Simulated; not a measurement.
# AlNH (quartet): wave-function methods side by side at scale of all distances = 2.397, 6-31G

Aim: climb from Hartree-Fock through coupled cluster and multireference methods for AlNH (quartet) at one geometry and basis, and see what each rung misses.

Method: 6-31G, core rule «outside noble gas», up to 6 orbitals frozen; program: unnamed code, Gaussian basis.

The runs, in order: UHF; CCSD(T) on natural orbitals of UHF; CCSD(T) on UHF; BCCD(T) on natural orbitals of UHF; CISD; CCSDT(Q) on natural orbitals of UHF; CCSDT(Q) on UHF; CCSDTQ on natural orbitals of UHF; CASSCF and MRCISD+Q, 5 electrons in 5 orbitals; CASSCF and NEVPT2, 5 electrons in 5 orbitals; CASSCF and MRCISD+Q, 9 electrons in 9 orbitals; CASSCF and NEVPT2, 9 electrons in 9 orbitals; Full CI.

19 further runs of the same task are left out: 3 for a known fault of the program, 11 that didn't finish, 5 set aside as unsound or not needed.

## Step 1: The geometry

The geometry derives from a PBE0/def2-TZVP stationary point (not a proven minimum). All distances are scaled together.

3 atoms, charge 0, spin multiplicity 4.

Atoms are counted from 1 here; the program's logs count them from 0.

No contacts short enough for the rule that draws bonds.

In the tables R marks a restricted open-shell determinant and U an unrestricted one; 'pair' is the active space of 5 electrons in 5 orbitals; 'valence' is the active space of 9 electrons in 9 orbitals; energies count from the table's Hartree-Fock row.

## Step 2: UHF

in.yaml reads:

```yaml
crystal:
  periodic: [false, false, false]
  atoms:
    - {symbol: Al, position_ang: [0.000000, -0.076433, 1.653803]}
    - {symbol: N, position_ang: [0.000000, 0.289735, -2.907326]}
    - {symbol: H, position_ang: [0.000000, -1.980219, -3.869402]}
basis:
  gaussian: {orbitals: 6-31G}
magnetization: {spin_polarized: true, initial_magnetization: 3}
hamiltonian: {xc: hf}
output: {orbitals: {seedname: orbitals}}
```

Command:

```
> dft run in.yaml --threads 1 --pin off --events-out ev --progress --plain --max-ram 2393MiB
```

What it wrote:

```text
Functional definition: HF
  name "HF"
  cite "Fock, Z. Phys. 61, 126 (1930) doi:10.1007/BF01340294"
  parent pbe
  exchange = exact_x
  correlation = 0
304 factors; integrals over basis functions are off by at most 3.1e-4 eV
mean field evaluation 1: about -8069.3549 eV, gradient 7.6e0 eV
mean field evaluation 2: about -8069.3810 eV, gradient 7.6e0 eV
mean field evaluation 4: about -8074.2493 eV, gradient 4.9e0 eV
mean field evaluation 8: about -8074.5069 eV, gradient 3.7e-1 eV
mean field evaluation 16: about -8074.5086 eV, gradient 1.2e-5 eV
mean field evaluation 32: about -8074.6389 eV, gradient 5.3e-3 eV
mean field evaluation 64: about -8074.6389 eV, gradient 2.1e-3 eV
mean field evaluation 96: about -8074.6276 eV, gradient 2.3e-2 eV
mean field evaluation 128: about -8061.7052 eV, gradient 1.0e1 eV
mean field evaluation 160: about -8074.4922 eV, gradient 3.5e-1 eV
mean field evaluation 192: about -8069.9599 eV, gradient 8.1e0 eV
mean field evaluation 224: about -8074.6278 eV, gradient 5.6e-1 eV
mean field evaluation 256: about -8070.5946 eV, gradient 7.2e-1 eV
mean field evaluation 288: about -8069.3550 eV, gradient 7.6e0 eV
mean field evaluation 320: about -8074.6329 eV, gradient 9.1e-2 eV
mean field -8074.63885890 eV, -296.7375048777 hartree, gradient 7.4e-6 eV, S^2 4.724834; 6 other end points of the search recorded, 0 dependent functions left out
reference -8074.63885890 eV, -296.7375048777 hartree; 12, 9 occupied and 12, 15 virtual orbitals, 304 factors
Total energy: -8074.63885890 eV, -296.7375048777 hartree
```

It took 0.51 s on 1 thread of Arm Neoverse V2, shared host.

From the report: ⟨S²⟩ of the determinant 4.725 (pure quartet: 3.75). The determinant is far from a pure spin state, so its energy mixes those of several spin states (harmless only where they are near-degenerate, as at dissociation).

## Step 3: CCSD(T) on natural orbitals of UHF

Changes to in.yaml since step 2:

```diff
@@ -8,4 +8,3 @@
   gaussian: {orbitals: 6-31G}
-magnetization: {spin_polarized: true, initial_magnetization: 3}
-hamiltonian: {xc: hf}
-output: {orbitals: {seedname: orbitals}}
+magnetization: {spin_polarized: false, initial_magnetization: 3}
+correlation: {method: ccsd_t, electrons: outside_noble_gas}
```

The command is unchanged.

What it wrote (excerpt; [...] marks lines left out):

```text
Functional definition: HF
  name "HF"
  cite "Fock, Z. Phys. 61, 126 (1930) doi:10.1007/BF01340294"
  parent pbe
[...]
304 factors; integrals over basis functions are off by at most 3.1e-4 eV
[...]
mean field -8070.79778064 eV, -296.5963478551 hartree, gradient 2.1e-6 eV, S^2 3.750000; 36 other end points of the search recorded, 0 dependent functions left out
[...]
determinant -8070.79778064 eV, -296.5963478551 hartree, with singles and doubles -8075.10443137 eV, -296.7546143507 hartree
determinant -8070.79016924 eV, -296.5960681415 hartree, with singles and doubles -8073.25411037 eV, -296.6866163078 hartree
determinant -8070.78323505 eV, -296.5958133149 hartree, with singles and doubles -8073.23762522 eV, -296.6860104897 hartree
determinant -8070.76679157 eV, -296.5952090281 hartree, with singles and doubles -8073.23899487 eV, -296.6860608234 hartree
[...]
determinant -8069.51875761 eV, -296.5493446260 hartree, with singles and doubles -8075.36082467 eV, -296.7640366304 hartree
determinant -8069.51875761 eV, -296.5493446260 hartree, with singles and doubles -8076.35287021 eV, -296.8004936315 hartree
the reference fills the natural orbitals of an unrestricted determinant, so it is not stationary
unrestricted determinant -8074.63885890 eV, -296.7375048777 hartree, S^2 4.7248
6 core orbitals not correlated: weight in the atoms' cores, before any rotation towards them, 1.000 or more for the frozen orbitals, at most 0.000 for the correlated occupied ones
reference -8069.51875761 eV, -296.5493446260 hartree; 6, 3 occupied and 12, 15 virtual orbitals, 304 factors
second order -4.29276835 eV of doubles, -0.49878018 eV of singles
cycle   1  -6.83411415 eV  change   -1.6e-6 eV  update   2.6e-6
cycle   2  -6.83411252 eV  change    1.6e-6 eV  update   2.7e-6
perturbative correction -0.07527272 eV, -0.0027662214 hartree
WARN: these amplitudes may be one of several solutions (largest doubles amplitude 0.33, level shift 9.14 eV)
Total energy: -8076.42814285 eV, -296.8032598501 hartree
```

It took 7.5 s on 1 thread of Arm Neoverse V2, shared host.

From the report: correlation -6.9094 eV; T1 0.192; largest double amplitude 0.33. The report flags that the cluster equations may have other roots.

## Step 4: CCSD(T) on UHF

Changes to in.yaml since step 3:

```diff
@@ -8,3 +8,3 @@
   gaussian: {orbitals: 6-31G}
-magnetization: {spin_polarized: false, initial_magnetization: 3}
+magnetization: {spin_polarized: true, initial_magnetization: 3}
 correlation: {method: ccsd_t, electrons: outside_noble_gas}
```

Same command.

What it wrote (excerpt; [...] marks lines left out):

```text
Functional definition: HF
  name "HF"
  cite "Fock, Z. Phys. 61, 126 (1930) doi:10.1007/BF01340294"
  parent pbe
[...]
304 factors; integrals over basis functions are off by at most 3.1e-4 eV
[...]
mean field -8074.63885890 eV, -296.7375048777 hartree, gradient 6.8e-9 eV, S^2 4.724834; 39 other end points of the search recorded, 0 dependent functions left out
determinant -8074.63885890 eV, -296.7375048777 hartree, with singles and doubles -8076.38782269 eV, -296.8017781116 hartree
determinant -8074.63884971 eV, -296.7375045401 hartree, with singles and doubles -8076.38781399 eV, -296.8017777918 hartree
determinant -8074.61625504 eV, -296.7366742012 hartree, with singles and doubles -8076.36290964 eV, -296.8008625739 hartree
determinant -8074.50862328 eV, -296.7327188071 hartree, with singles and doubles -8076.23103216 eV, -296.7960161659 hartree
[...]
determinant -8072.49801494 eV, -296.6588303134 hartree, with singles and doubles -8073.25346223 eV, -296.6865924893 hartree
determinant -8072.49693472 eV, -296.6587906161 hartree, with no singles and doubles
determinant -8072.49692113 eV, -296.6587901166 hartree, with singles and doubles -8073.25171826 eV, -296.6865283995 hartree
determinant -8072.47197962 eV, -296.6578735330 hartree, with no singles and doubles
6 core orbitals not correlated: weight in the atoms' cores, before any rotation towards them, 1.000 or more for the frozen orbitals, at most 0.000 for the correlated occupied ones
reference -8074.63885890 eV, -296.7375048777 hartree; 6, 3 occupied and 12, 15 virtual orbitals, 304 factors
second order -1.20754933 eV of doubles, -0.00000000 eV of singles
cycle   1  -1.76419112 eV  change    2.4e-6 eV  update   8.6e-6
[...]
cycle   3  -1.76418835 eV  change    5.4e-7 eV  update   8.0e-6
perturbative correction -0.01633786 eV, -0.0006004052 hartree
Total energy: -8076.41938511 eV, -296.8029380090 hartree
```

Run time: 14 s. Hardware: 1 thread of Arm Neoverse V2, shared host.

From the report: ⟨S²⟩ of the determinant 4.725 (pure quartet: 3.75); correlation -1.7805 eV; T1 0.014; largest double amplitude 0.13. The determinant is far from a pure spin state, so its energy mixes those of several spin states (harmless only where they are near-degenerate, as at dissociation).

## Step 5: BCCD(T) on natural orbitals of UHF

Changes to in.yaml since step 4:

```diff
@@ -8,3 +8,3 @@
   gaussian: {orbitals: 6-31G}
-magnetization: {spin_polarized: true, initial_magnetization: 3}
-correlation: {method: ccsd_t, electrons: outside_noble_gas}
+magnetization: {spin_polarized: false, initial_magnetization: 3}
+correlation: {method: bccd_t, electrons: outside_noble_gas}
```

Launched as before.

What it wrote (excerpt; [...] marks lines left out):

```text
Functional definition: HF
  name "HF"
  cite "Fock, Z. Phys. 61, 126 (1930) doi:10.1007/BF01340294"
  parent pbe
[...]
304 factors; integrals over basis functions are off by at most 3.1e-4 eV
[...]
mean field -8070.79778064 eV, -296.5963478551 hartree, gradient 2.1e-6 eV, S^2 3.750000; 36 other end points of the search recorded, 0 dependent functions left out
[...]
determinant -8070.79778064 eV, -296.5963478551 hartree, with singles and doubles -8075.10443137 eV, -296.7546143507 hartree
determinant -8070.79016924 eV, -296.5960681415 hartree, with singles and doubles -8073.25411037 eV, -296.6866163078 hartree
determinant -8070.78323505 eV, -296.5958133149 hartree, with singles and doubles -8073.23762522 eV, -296.6860104897 hartree
determinant -8070.76679157 eV, -296.5952090281 hartree, with singles and doubles -8073.23899487 eV, -296.6860608234 hartree
[...]
determinant -8069.51875761 eV, -296.5493446260 hartree, with singles and doubles -8075.36082467 eV, -296.7640366304 hartree
determinant -8069.51875761 eV, -296.5493446260 hartree, with singles and doubles -8076.35287021 eV, -296.8004936315 hartree
the reference fills the natural orbitals of an unrestricted determinant, so it is not stationary
unrestricted determinant -8074.63885890 eV, -296.7375048777 hartree, S^2 4.7248
6 core orbitals not correlated: weight in the atoms' cores, before any rotation towards them, 1.000 or more for the frozen orbitals, at most 0.000 for the correlated occupied ones
reference -8069.51875761 eV, -296.5493446260 hartree; 6, 3 occupied and 12, 15 virtual orbitals, 304 factors
second order -4.29276835 eV of doubles, -0.49878018 eV of singles
cycle   1  -7.01183888 eV  change   -1.8e-1 eV  update   5.0e-2
[...]
cycle  24  -6.88054706 eV  change    4.0e-7 eV  update   3.1e-6
perturbative correction -0.01814736 eV, -0.0006669032 hartree
WARN: these amplitudes may be one of several solutions (largest doubles amplitude 0.13, level shift 9.14 eV)
Total energy: -8076.41745203 eV, -296.8028669699 hartree
```

It took 8 s on 1 thread of Arm Neoverse V2, shared host.

From the report: correlation -6.8987 eV; largest double amplitude 0.13. The report flags that the cluster equations may have other roots.

## Step 6: CISD

Changes to in.yaml since step 5:

```diff
@@ -9,2 +9,2 @@
 magnetization: {spin_polarized: false, initial_magnetization: 3}
-correlation: {method: bccd_t, electrons: outside_noble_gas}
+correlation: {active_space: {ras: {orbitals: [3, 3, 12], electrons: 9, max_holes: 2, max_particles: 2}, fixed_orbitals: true}}
```

Launched as before.

What it wrote (excerpt; [...] marks lines left out):

```text
Functional definition: HF
  name "HF"
  cite "Fock, Z. Phys. 61, 126 (1930) doi:10.1007/BF01340294"
  parent pbe
[...]
304 factors; integrals over basis functions are off by at most 3.1e-4 eV
[...]
mean field -8070.79778064 eV, -296.5963478551 hartree, gradient 2.1e-6 eV, S^2 3.750000; 32 other end points of the search recorded, 0 dependent functions left out
reference -8070.79778064 eV, -296.5963478551 hartree; 12, 9 occupied and 12, 15 virtual orbitals, 304 factors
state -8075.27792335 eV, -296.7609900630 hartree
Total energy: -8075.27792335 eV, -296.7609900630 hartree
```

It took 2 s on 1 thread of Arm Neoverse V2, shared host.

From the report: 9,322 determinants.

## Step 7: CCSDT(Q) on natural orbitals of UHF

Changes to in.yaml since step 6:

```diff
@@ -9,2 +9,2 @@
 magnetization: {spin_polarized: false, initial_magnetization: 3}
-correlation: {active_space: {ras: {orbitals: [3, 3, 12], electrons: 9, max_holes: 2, max_particles: 2}, fixed_orbitals: true}}
+correlation: {method: ccsdt_q, electrons: outside_noble_gas}
```

Same command.

What it wrote (excerpt; [...] marks lines left out):

```text
Functional definition: HF
  name "HF"
  cite "Fock, Z. Phys. 61, 126 (1930) doi:10.1007/BF01340294"
  parent pbe
[...]
481 factors; integrals over basis functions are off by at most 1.1e-7 eV
[...]
mean field -8070.79783090 eV, -296.5963497025 hartree, gradient 2.7e-6 eV, S^2 3.750000; 37 other end points of the search recorded, 0 dependent functions left out
[...]
determinant -8070.79783090 eV, -296.5963497025 hartree, with singles and doubles -8075.10447487 eV, -296.7546159489 hartree
determinant -8070.79020696 eV, -296.5960695276 hartree, with singles and doubles -8073.25414133 eV, -296.6866174456 hartree
determinant -8070.78327255 eV, -296.5958146930 hartree, with singles and doubles -8073.23765444 eV, -296.6860115636 hartree
determinant -8070.76682539 eV, -296.5952102708 hartree, with singles and doubles -8073.23902436 eV, -296.6860619074 hartree
[...]
determinant -8069.51875634 eV, -296.5493445794 hartree, with singles and doubles -8075.36083169 eV, -296.7640368884 hartree
determinant -8069.51875634 eV, -296.5493445794 hartree, with singles and doubles -8076.35289354 eV, -296.8004944888 hartree
the reference fills the natural orbitals of an unrestricted determinant, so it is not stationary
unrestricted determinant -8074.63889217 eV, -296.7375061006 hartree, S^2 4.7248
6 core orbitals not correlated: weight in the atoms' cores, before any rotation towards them, 1.000 or more for the frozen orbitals, at most 0.000 for the correlated occupied ones
reference -8069.51875634 eV, -296.5493445794 hartree; 6, 3 occupied and 12, 15 virtual orbitals, 481 factors
second order -4.29281701 eV of doubles, -0.49877507 eV of singles
cycle   1  -6.83413783 eV  change   -6.4e-7 eV  update   2.2e-2
[...]
cycle 179  -6.92427952 eV  change    2.6e-8 eV  update   2.0e-7
perturbative correction -0.00753246 eV, -0.0002768129 hartree
WARN: these amplitudes may be one of several solutions (largest doubles amplitude 0.53, level shift 9.14 eV)
Total energy: -8076.45056833 eV, -296.8040839712 hartree
```

Wall time 19 s (1 thread of Arm Neoverse V2, shared host).

From the report: correlation -6.9318 eV; T1 0.123; largest double amplitude 0.53. The report flags that the cluster equations may have other roots.

## Step 8: CCSDT(Q) on UHF

Changes to in.yaml since step 7:

```diff
@@ -8,3 +8,3 @@
   gaussian: {orbitals: 6-31G}
-magnetization: {spin_polarized: false, initial_magnetization: 3}
+magnetization: {spin_polarized: true, initial_magnetization: 3}
 correlation: {method: ccsdt_q, electrons: outside_noble_gas}
```

Same command.

What it wrote (excerpt; [...] marks lines left out):

```text
Functional definition: HF
  name "HF"
  cite "Fock, Z. Phys. 61, 126 (1930) doi:10.1007/BF01340294"
  parent pbe
[...]
481 factors; integrals over basis functions are off by at most 1.1e-7 eV
[...]
mean field -8074.63889217 eV, -296.7375061006 hartree, gradient 1.1e-8 eV, S^2 4.724834; 38 other end points of the search recorded, 0 dependent functions left out
determinant -8074.63889217 eV, -296.7375061006 hartree, with singles and doubles -8076.38785145 eV, -296.8017791687 hartree
determinant -8074.63888329 eV, -296.7375057740 hartree, with singles and doubles -8076.38784267 eV, -296.8017788457 hartree
determinant -8074.61633471 eV, -296.7366771290 hartree, with singles and doubles -8076.36298875 eV, -296.8008654810 hartree
determinant -8074.50868497 eV, -296.7327210739 hartree, with singles and doubles -8076.23109368 eV, -296.7960184267 hartree
[...]
determinant -8072.49855154 eV, -296.6588500332 hartree, with no singles and doubles
determinant -8072.49808451 eV, -296.6588328699 hartree, with singles and doubles -8073.25347924 eV, -296.6865931143 hartree
determinant -8072.49699426 eV, -296.6587928041 hartree, with singles and doubles -8073.25176080 eV, -296.6865299626 hartree
determinant -8072.47209396 eV, -296.6578777348 hartree, with no singles and doubles
6 core orbitals not correlated: weight in the atoms' cores, before any rotation towards them, 1.000 or more for the frozen orbitals, at most 0.000 for the correlated occupied ones
reference -8074.63889217 eV, -296.7375061006 hartree; 6, 3 occupied and 12, 15 virtual orbitals, 481 factors
second order -1.20755665 eV of doubles, -0.00000000 eV of singles
cycle   1  -1.54330104 eV  change   -3.4e-1 eV  update   6.1e-2
[...]
cycle  46  -1.80844858 eV  change    1.1e-7 eV  update   9.5e-7
perturbative correction -0.00118118 eV, -0.0000434074 hartree
Total energy: -8076.44852192 eV, -296.8040087673 hartree
```

Run time: 21 s. Hardware: 1 thread of Arm Neoverse V2, shared host.

From the report: ⟨S²⟩ of the determinant 4.725 (pure quartet: 3.75); correlation -1.8096 eV; T1 0.026; largest double amplitude 0.33. The determinant is far from a pure spin state, so its energy mixes those of several spin states (harmless only where they are near-degenerate, as at dissociation).

## Step 9: CCSDTQ on natural orbitals of UHF

Changes to in.yaml since step 8:

```diff
@@ -8,3 +8,3 @@
   gaussian: {orbitals: 6-31G}
-magnetization: {spin_polarized: true, initial_magnetization: 3}
-correlation: {method: ccsdt_q, electrons: outside_noble_gas}
+magnetization: {spin_polarized: false, initial_magnetization: 3}
+correlation: {method: ccsdtq, electrons: outside_noble_gas}
```

The command is unchanged.

What it wrote (excerpt; [...] marks lines left out):

```text
Functional definition: HF
  name "HF"
  cite "Fock, Z. Phys. 61, 126 (1930) doi:10.1007/BF01340294"
  parent pbe
[...]
481 factors; integrals over basis functions are off by at most 1.1e-7 eV
[...]
mean field -8070.79783090 eV, -296.5963497025 hartree, gradient 2.7e-6 eV, S^2 3.750000; 37 other end points of the search recorded, 0 dependent functions left out
[...]
determinant -8070.79783090 eV, -296.5963497025 hartree, with singles and doubles -8075.10447487 eV, -296.7546159489 hartree
determinant -8070.79020696 eV, -296.5960695276 hartree, with singles and doubles -8073.25414133 eV, -296.6866174456 hartree
determinant -8070.78327255 eV, -296.5958146930 hartree, with singles and doubles -8073.23765444 eV, -296.6860115636 hartree
determinant -8070.76682539 eV, -296.5952102708 hartree, with singles and doubles -8073.23902436 eV, -296.6860619074 hartree
[...]
determinant -8069.51875634 eV, -296.5493445794 hartree, with singles and doubles -8075.36083169 eV, -296.7640368884 hartree
determinant -8069.51875634 eV, -296.5493445794 hartree, with singles and doubles -8076.35289354 eV, -296.8004944888 hartree
the reference fills the natural orbitals of an unrestricted determinant, so it is not stationary
unrestricted determinant -8074.63889217 eV, -296.7375061006 hartree, S^2 4.7248
6 core orbitals not correlated: weight in the atoms' cores, before any rotation towards them, 1.000 or more for the frozen orbitals, at most 0.000 for the correlated occupied ones
reference -8069.51875634 eV, -296.5493445794 hartree; 6, 3 occupied and 12, 15 virtual orbitals, 481 factors
second order -4.29281701 eV of doubles, -0.49877507 eV of singles
cycle   1  -6.83413783 eV  change   -6.4e-7 eV  update   2.2e-2
[...]
cycle 248  -6.92870913 eV  change   3.8e-10 eV  update   1.6e-7
WARN: these amplitudes may be one of several solutions (largest doubles amplitude 0.53, level shift 9.14 eV)
Total energy: -8076.44746547 eV, -296.8039699434 hartree
```

It took 6.2 min on 1 thread of Arm Neoverse V2, shared host.

From the report: correlation -6.9287 eV; T1 0.123; largest double amplitude 0.53. The report flags that the cluster equations may have other roots.

(Part 1 of 2 ends here.)
